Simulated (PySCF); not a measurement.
# C3H7NO2: NMR shifts at several levels of theory

Aim: compute the NMR shifts of C3H7NO2 (`CCC[N+](=O)[O-]`) at several levels, and see how far they spread and what each costs.

The runs use PySCF 2.14.0, with density-fitted response routines of our own; the level of theory stands in each step. All values are computed, except where a source is named. Atoms count from 0, in the outputs and in this text.

**What was measured.**

From Pretsch, Buehlmann, Badertscher, Structure Determination of Organic Compounds, 4th ed. (2009), for a solution: 13C shift of C2 against TMS 77.4 ppm; 13C shift of C1 against TMS 21.2 ppm; 13C shift of C0 against TMS 10.8 ppm; 1H shift of H11, H12 against TMS 4.28 ppm; 1H shift of H9, H10 against TMS 2.01 ppm; 1H shift of H6, H7, H8 against TMS 1.03 ppm.

How close the calculation comes is told below.

## 1. Starting geometry

13 atoms, charge 0, multiplicity 1; geometry from: GFN2-xTB. The atoms were then displaced at random by about 0.01 Å, so the start is not that level's minimum.

Bonds of the start (Å): C0–C1 1.49, C1–C2 1.52, C2–N3 1.51, N3–O4 1.19, N3–O5 1.21, C0–H6 1.09, C0–H7 1.11, C0–H8 1.11, C1–H9 1.08, C1–H10 1.10, C2–H11 1.08, C2–H12 1.08.

## 2. Relaxing the molecule at PBE0-D3(BJ)/def2-SVP

Job settings and geometry (Å):

```
{"job": {"xc": "PBE0", "basis": "def2-SVP", "d3": "d3bj", "grid": 1, "shake": 0.01, "kind": "geom"}, "charge": 0, "multiplicity": 1}
C     -1.418140     0.436510     0.189920
C     -0.508480    -0.737150     0.052610
C      0.796780    -0.360090    -0.638470
N      1.638490     0.476900     0.289400
O      2.248220    -0.107970     1.124120
O      1.524770     1.677590     0.166270
H     -2.324920     0.175070     0.730710
H     -1.718740     0.830430    -0.801000
H     -0.962180     1.284570     0.739790
H     -0.986510    -1.515230    -0.527040
H     -0.288780    -1.152110     1.048300
H      0.635220     0.219990    -1.529860
H      1.370060    -1.245400    -0.855070
```

The run is started by

```console
OMP_NUM_THREADS=1 python probes_run.py task.json out
```

One launch serves the whole session: the jobs run in the order shown.

Standard output:

```text
step   0  E = -323.04848621  max force = 0.032442
step   1  E = -323.05202192  max force = 0.008297
step   2  E = -323.05219392  max force = 0.005182
step   3  E = -323.05226328  max force = 0.003171
step   4  E = -323.05231451  max force = 0.004841
step   5  E = -323.05238163  max force = 0.002522
step   6  E = -323.05244224  max force = 0.001721
step   7  E = -323.05251013  max force = 0.000429
step   8  E = -323.05253868  max force = 0.000668
step   9  E = -323.05258744  max force = 0.002434
step  10  E = -323.05253324  max force = 0.005192
step  11  E = -323.05270825  max force = 0.003990
step  12  E = -323.05281954  max force = 0.002229
step  13  E = -323.05292999  max force = 0.000631
step  14  E = -323.05294982  max force = 0.000821
step  15  E = -323.05297551  max force = 0.000556
step  16  E = -323.05298230  max force = 0.000258
optimisation converged
```

Run time: 82 s. Hardware: 1 thread of Arm Neoverse V1, shared host; peak memory 0.52 GiB.

Step by step: (the energy doesn't fall at every step)

| step | energy from step 0 (eV) | largest force component (eV/Å) |
| --- | --- | --- |
| 0 | 0.0000 | 1.6682 |
| 1 | -0.0962 | 0.4266 |
| 2 | -0.1009 | 0.2665 |
| 3 | -0.1028 | 0.1631 |
| 4 | -0.1042 | 0.2489 |
| 5 | -0.1060 | 0.1297 |
| 6 | -0.1076 | 0.0885 |
| 7 | -0.1095 | 0.0221 |
| 8 | -0.1103 | 0.0343 |
| 9 | -0.1116 | 0.1252 |
| 10 | -0.1101 | 0.2670 |
| 11 | -0.1149 | 0.2052 |
| 12 | -0.1179 | 0.1146 |
| 13 | -0.1209 | 0.0324 |
| 14 | -0.1215 | 0.0422 |
| 15 | -0.1222 | 0.0286 |
| 16 | -0.1223 | 0.0133 |

Distances of close pairs at the start and the end, largest changes first:

| bond | before (Å) | after (Å) | change (Å) |
| --- | --- | --- | --- |
| C0–C1 | 1.491 | 1.520 | +0.029 |
| C2–H12 | 1.077 | 1.101 | +0.024 |
| C2–H11 | 1.076 | 1.098 | +0.022 |
| N3–O4 | 1.188 | 1.209 | +0.021 |
| C1–H9 | 1.082 | 1.103 | +0.021 |
| C1–C2 | 1.524 | 1.512 | -0.012 |
| C0–H6 | 1.088 | 1.100 | +0.012 |
| C0–H8 | 1.109 | 1.101 | -0.008 |

The end geometry stands in the next job.

| at the end point | value |
| --- | --- |
| point group (found at 0.08 Å tolerance) | C1 |
| rotational constants (GHz, main isotopes) | 6.651, 2.427, 2.276 |
| dipole moment (D) | 3.56 |

## 3. NMR shieldings: PBE0/STO-3G

Job settings and geometry (Å):

```
{"job": {"kind": "nmr", "xc": "PBE0", "basis": "STO-3G", "pop": true}, "charge": 0, "multiplicity": 1}
C     -1.392705     0.283732     0.560593
C     -0.421603    -0.790801     0.099060
C      0.691813    -0.267158    -0.779513
N      1.597939     0.688079    -0.056261
O      1.792097     0.491221     1.120868
O      2.098052     1.567601    -0.715434
H     -2.211458    -0.154137     1.149626
H     -1.841774     0.816774    -0.292548
H     -0.887968     1.024804     1.198781
H     -0.951667    -1.564176    -0.481052
H      0.028775    -1.297856     0.965591
H      0.336044     0.283268    -1.659903
H      1.359642    -1.073278    -1.120137
```

Level: GIAO PBE0/STO-3G NMR shielding, non-relativistic, gas phase.

Standard output:

```text
coarse grid: 10832 points
cycle   1  E = -318.8419287921  dE =  1.283e+00  |g| = 9.657e-01  |ddm| = 4.660e+00
cycle   2  E = -318.6356670896  dE =  2.063e-01  |g| = 1.319e+00  |ddm| = 2.724e+00
cycle   3  E = -319.0972592107  dE = -4.616e-01  |g| = 1.216e-01  |ddm| = 1.752e+00
cycle   4  E = -319.0961449953  dE =  1.114e-03  |g| = 1.349e-01  |ddm| = 3.044e-01
cycle   5  E = -319.1008967725  dE = -4.752e-03  |g| = 5.521e-02  |ddm| = 2.240e-01
cycle   6  E = -319.1018476427  dE = -9.509e-04  |g| = 2.815e-03  |ddm| = 7.179e-02
cycle   7  E = -319.1018495245  dE = -1.882e-06  |g| = 7.068e-04  |ddm| = 3.161e-03
final grid: 104640 points
cycle   8  E = -319.0672163031  dE =  3.365e-06  |g| = 8.486e-03  |ddm| = 1.963e-02
cycle   9  E = -319.0672013214  dE =  1.498e-05  |g| = 1.147e-02  |ddm| = 2.294e-02
cycle  10  E = -319.0672354411  dE = -3.412e-05  |g| = 9.883e-04  |ddm| = 1.318e-02
cycle  11  E = -319.0672356591  dE = -2.180e-07  |g| = 5.353e-04  |ddm| = 1.776e-03
cycle  12  E = -319.0672357482  dE = -8.912e-08  |g| = 2.453e-05  |ddm| = 6.759e-04
cycle  13  E = -319.0672357483  dE = -1.510e-10  |g| = 6.582e-06  |ddm| = 3.468e-05
converged SCF energy = -319.0672357483

GIAO shielding tensors (ppm)
atom      isotropic    diamagn.    paramagn.     s11        s22        s33       span
  0 C      215.884     243.729     -27.845    207.373    212.022    228.257     20.884
  1 C      210.029     242.803     -32.774    201.097    210.074    218.915     17.818
  2 C      176.438     245.357     -68.919    153.192    168.081    208.042     54.850
  3 N      102.383     316.296    -213.912     -7.120    137.815    176.455    183.575
  4 O     -245.827     385.581    -631.408   -729.793   -315.060    307.373   1037.167
  5 O     -256.268     383.828    -640.097   -741.274   -312.271    284.740   1026.014
  6 H       31.619      29.078       2.540     26.578     28.133     40.145     13.567
  7 H       31.894      30.405       1.489     26.699     29.415     39.568     12.868
  8 H       32.114      30.625       1.488     26.883     30.610     38.848     11.965
  9 H       31.181      30.022       1.159     25.680     28.559     39.303     13.623
 10 H       30.506      30.312       0.194     25.698     27.605     38.216     12.518
 11 H       28.896      31.038      -2.142     24.912     27.609     34.168      9.256
 12 H       28.963      30.058      -1.096     24.720     26.683     35.486     10.765
```

It took 2.8 s on 1 thread of Arm Neoverse V1, shared host; peak memory 0.51 GiB.

Shifts follow as δ = σ(reference) − σ, with reference shieldings (ppm) from runs at the same level and on the same kind of geometry: 1H TMS 32.60, 13C TMS 234.7, 15N NH3 294.7, 17O H2O 341.7. The references are single molecules in the gas phase, so shifts against H2O, NH3, PH3, H3PO4 or CFCl3 are not on the usual liquid scales and can be off by tens of ppm. Atoms listed in one row are averaged.

| atoms | environment | σ (ppm) | δ (ppm) | measured |
| --- | --- | --- | --- | --- |
| C2 | sp3 CH2 bonded to N | 176.4 | 58.3 | 77.4 |
| C1 | sp3 CH2 | 210.0 | 24.7 | 21.2 |
| C0 | methyl carbon | 215.9 | 18.8 | 10.8 |
| H11, H12 | hydrogen on an sp3 CH2 bonded to N | 28.93 | 3.68 | 4.28 |
| H9, H10 | hydrogen on an sp3 CH2 | 30.84 | 1.76 | 2.01 |
| H6, H7, H8 | hydrogen on a methyl carbon | 31.88 | 0.73 | 1.03 |
| N3 | nitro nitrogen | 102.4 | 192.3 | – |
| O4, O5 | oxygen bonded to N | -251.0 | 592.8 | – |

Sources of the measured values: solution, not stated per compound (mostly CDCl3 or CCl4); Pretsch, Buehlmann, Badertscher, Structure Determination of Organic Compounds, 4th ed. (2009), against TMS.

The run also stored atomic charges by several schemes (e):

| atoms | Mulliken | IAO | Hirshfeld | ESP fit |
| --- | --- | --- | --- | --- |
| C0 | -0.23 | -0.39 | -0.04 | -0.41 |
| C1 | -0.14 | -0.26 | -0.01 | 0.09 |
| C2 | -0.08 | -0.23 | 0.03 | -0.26 |
| N3 | 0.14 | 0.31 | 0.21 | 0.71 |
| O4, O5 | -0.16 | -0.21 | -0.17 | -0.36 |

Mayer bond orders: C0–C1 1.01, C1–C2 1.00, C2–N3 0.79, N3–O4 1.45, N3–O5 1.45.

## 4. Nuclear shieldings: PBE0/6-31G

Settings changed since step 3:

```diff
@@ -1,2 +1,2 @@
-{"job": {"kind": "nmr", "xc": "PBE0", "basis": "STO-3G", "pop": true}, "charge": 0, "multiplicity": 1}
+{"job": {"kind": "nmr", "xc": "PBE0", "basis": "6-31G", "pop": true}, "charge": 0, "multiplicity": 1}
 C     -1.392705     0.283732     0.560593
```

Method: GIAO PBE0/6-31G NMR shielding, non-relativistic, gas phase.

Standard output:

```text
coarse grid: 10832 points
cycle   1  E = -322.9360424609  dE =  1.207e+00  |g| = 1.152e+00  |ddm| = 3.513e+00
cycle   2  E = -322.4423714329  dE =  4.937e-01  |g| = 2.007e+00  |ddm| = 3.017e+00
cycle   3  E = -323.2094879902  dE = -7.671e-01  |g| = 9.538e-02  |ddm| = 1.942e+00
cycle   4  E = -323.2109061606  dE = -1.418e-03  |g| = 6.233e-02  |ddm| = 1.395e-01
cycle   5  E = -323.2117012370  dE = -7.951e-04  |g| = 2.785e-02  |ddm| = 7.653e-02
cycle   6  E = -323.2118495471  dE = -1.483e-04  |g| = 6.535e-03  |ddm| = 2.841e-02
cycle   7  E = -323.2118582182  dE = -8.671e-06  |g| = 1.331e-03  |ddm| = 6.353e-03
final grid: 104640 points
cycle   8  E = -323.1609420671  dE = -1.065e-06  |g| = 1.232e-02  |ddm| = 2.110e-02
cycle   9  E = -323.1608904231  dE =  5.164e-05  |g| = 2.055e-02  |ddm| = 2.973e-02
cycle  10  E = -323.1609722706  dE = -8.185e-05  |g| = 2.357e-03  |ddm| = 1.900e-02
cycle  11  E = -323.1609733291  dE = -1.059e-06  |g| = 8.681e-04  |ddm| = 2.522e-03
cycle  12  E = -323.1609734803  dE = -1.512e-07  |g| = 1.107e-04  |ddm| = 8.479e-04
cycle  13  E = -323.1609734828  dE = -2.538e-09  |g| = 2.303e-05  |ddm| = 1.319e-04
cycle  14  E = -323.1609734830  dE = -1.373e-10  |g| = 6.841e-06  |ddm| = 3.304e-05
converged SCF energy = -323.1609734830

GIAO shielding tensors (ppm)
atom      isotropic    diamagn.    paramagn.     s11        s22        s33       span
  0 C      186.855     244.817     -57.962    173.629    186.179    200.757     27.128
  1 C      179.141     240.933     -61.792    171.556    178.546    187.321     15.766
  2 C      123.470     243.456    -119.986     84.452    111.784    174.173     89.721
  3 N     -126.173     316.170    -442.343   -260.476   -201.449     83.404    343.880
  4 O     -321.775     390.603    -712.378   -726.190   -451.244    212.111    938.300
  5 O     -353.674     387.106    -740.780   -763.498   -454.685    157.161    920.659
  6 H       31.408      28.502       2.906     26.833     28.824     38.568     11.735
  7 H       31.705      28.673       3.032     27.482     29.681     37.952     10.470
  8 H       31.347      28.109       3.238     26.782     30.633     36.627      9.845
  9 H       31.093      28.727       2.366     26.345     29.459     37.474     11.130
 10 H       29.948      27.850       2.098     26.148     27.827     35.869      9.721
 11 H       28.365      28.594      -0.229     25.416     28.412     31.267      5.852
 12 H       28.085      28.619      -0.534     24.906     27.500     31.849      6.943
```

It took 5.6 s on 1 thread of Arm Neoverse V1, shared host; peak memory 0.5 GiB.

In short: δ C2 76.1, C1 20.4, C0 12.7, N3 386.9, H11 4.39, H9 2.09 ppm (means over like atoms).

## 5. Shielding tensors: PBE0/6-31G*

Settings changed since step 4:

```diff
@@ -1,2 +1,2 @@
-{"job": {"kind": "nmr", "xc": "PBE0", "basis": "6-31G", "pop": true}, "charge": 0, "multiplicity": 1}
+{"job": {"kind": "nmr", "xc": "PBE0", "basis": "6-31G*", "pop": true}, "charge": 0, "multiplicity": 1}
 C     -1.392705     0.283732     0.560593
```

Method: GIAO PBE0/6-31G* NMR shielding, non-relativistic, gas phase.

Standard output:

```text
coarse grid: 10832 points
cycle   1  E = -323.0830608361  dE =  1.058e+00  |g| = 1.145e+00  |ddm| = 3.397e+00
cycle   2  E = -322.6103793537  dE =  4.727e-01  |g| = 2.033e+00  |ddm| = 1.927e+00
cycle   3  E = -323.3264857372  dE = -7.161e-01  |g| = 1.051e-01  |ddm| = 1.278e+00
cycle   4  E = -323.3283167631  dE = -1.831e-03  |g| = 6.334e-02  |ddm| = 1.443e-01
cycle   5  E = -323.3292205836  dE = -9.038e-04  |g| = 1.688e-02  |ddm| = 6.115e-02
cycle   6  E = -323.3292606557  dE = -4.007e-05  |g| = 9.590e-03  |ddm| = 1.871e-02
cycle   7  E = -323.3292785628  dE = -1.791e-05  |g| = 1.625e-03  |ddm| = 7.961e-03
cycle   8  E = -323.3292790792  dE = -5.164e-07  |g| = 3.218e-04  |ddm| = 1.751e-03
final grid: 104640 points
cycle   9  E = -323.2774372475  dE = -1.053e-05  |g| = 1.178e-02  |ddm| = 2.208e-02
cycle  10  E = -323.2773922403  dE =  4.501e-05  |g| = 1.971e-02  |ddm| = 2.233e-02
cycle  11  E = -323.2774649337  dE = -7.269e-05  |g| = 1.750e-03  |ddm| = 1.334e-02
cycle  12  E = -323.2774656016  dE = -6.679e-07  |g| = 3.349e-04  |ddm| = 1.452e-03
cycle  13  E = -323.2774656094  dE = -7.867e-09  |g| = 2.718e-04  |ddm| = 4.390e-04
cycle  14  E = -323.2774656239  dE = -1.448e-08  |g| = 2.872e-05  |ddm| = 2.170e-04
cycle  15  E = -323.2774656241  dE = -1.720e-10  |g| = 8.953e-06  |ddm| = 3.289e-05
converged SCF energy = -323.2774656241

GIAO shielding tensors (ppm)
atom      isotropic    diamagn.    paramagn.     s11        s22        s33       span
  0 C      182.098     247.032     -64.934    169.780    181.411    195.103     25.324
  1 C      174.172     243.470     -69.297    168.217    173.535    180.765     12.547
  2 C      122.274     246.485    -124.210     84.303    114.660    167.860     83.558
  3 N     -108.123     308.662    -416.785   -230.827   -171.105     77.562    308.390
  4 O     -251.207     397.232    -648.439   -608.391   -367.341    222.110    830.501
  5 O     -280.666     394.504    -675.171   -638.852   -371.234    168.087    806.939
  6 H       30.905      28.879       2.025     26.613     28.527     37.573     10.960
  7 H       31.223      29.565       1.658     27.232     29.262     37.175      9.943
  8 H       30.831      29.504       1.327     26.568     30.241     35.684      9.116
  9 H       30.640      29.111       1.529     26.294     29.212     36.413     10.119
 10 H       29.551      29.038       0.514     25.916     27.542     35.197      9.282
 11 H       28.090      29.528      -1.438     24.857     28.040     31.373      6.515
 12 H       27.958      28.349      -0.391     25.246     27.265     31.364      6.118
```

It took 7.7 s on 1 thread of Arm Neoverse V1, shared host; peak memory 0.57 GiB.

In short: δ C2 71.9, C1 20.0, C0 12.0, N3 367.5, H11 3.94, H9 1.87 ppm (means over like atoms).

(Part 1 of 2 ends here.)
